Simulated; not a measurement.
Results of PBE (PAW) for zinc-blende HgTe.

Settings: plane-wave cutoff 520 eV, 20×20×20 k mesh, Fermi–Dirac smearing 0.05 eV, perturbation theory, scalar-relativistic PAW data made under PBE.

The cell has the measured lattice parameters. Conventional cell: a = 6.4530 Å, b = 6.4530 Å, c = 6.4530 Å, α = 90.00°, β = 90.00°, γ = 90.00°.

HgTe has the cubic space group F-43m (No. 216), the zinc blende structure, Pearson symbol cF8. Conventional cell: a = 6.4530 Å, b = 6.4530 Å, c = 6.4530 Å, α = 90.00°, β = 90.00°, γ = 90.00°. Hg on 4a has 4 Te at 2.794 Å (tetrahedral). Te on 4c is coordinated by 4 Hg at 2.794 Å (tetrahedral). (Neighbours: up to the widest gap in distance over summed covalent radii, below 1.35, at either atom; cation-cation and far metal-metal contacts left out.)
(The calculation used a cell of 2 atoms; values per cell refer to that cell.)

Harmonic phonon frequencies (cm⁻¹; i marks an imaginary mode; at Γ without the LO shift):

```
q point             frequencies
-------  ----------------------
Γ             0 0 0 119 119 119
X        11i 11i 96 135 144 144
L                    (withheld)
```

**Question.** Some entries are withheld; supply them.

**Answer.** 
- L, frequencies: 13 13 82 132 132 145

Measured, for comparison: zone-centre TO phonon frequency 116 cm⁻¹ (temperature not stated, not corrected to a static lattice, Raman; as tabulated in Cardona et al. (2009), arXiv:0908.2634). Computed (rounded) less measured: zone-centre TO phonon frequency +3 %.

Note: the solid has no gap at this level, which affects its response; the cell isn't this level's own, so it is under some stress, which shifts stiffness and frequencies.
